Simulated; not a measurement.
CdS (zinc blende): measured values beside static-lattice DFT from the program (plane waves, PAW), each functional on its own relaxed cell.

Basis and source of the measured values:
- a, V: room temperature; as given in arXiv:1206.3780
- gap: 0 K or low temperature; 4 K; as given in arXiv:1206.3780

| quantity | measured | PBEsol |
|---|---|---|
| a (Å) | (withheld) | 5.824 |
| V (Å³/atom) | (withheld) | 24.70 |
| gap (eV) | (withheld) | 1.01 |

Complete the blanks.


- a (Å), measured: 5.832
- V (Å³/atom), measured: 24.80
- gap (eV), measured: 2.48

Where the basis is not the static lattice, differences also hold thermal and zero-point effects, which the calculations leave out.

The cell was relaxed under the symmetry of its start. Spin–orbit coupling is left out wherever it is not named.

Potentials: the later of the program's two PAW sets.

The program is a plane-wave DFT code.
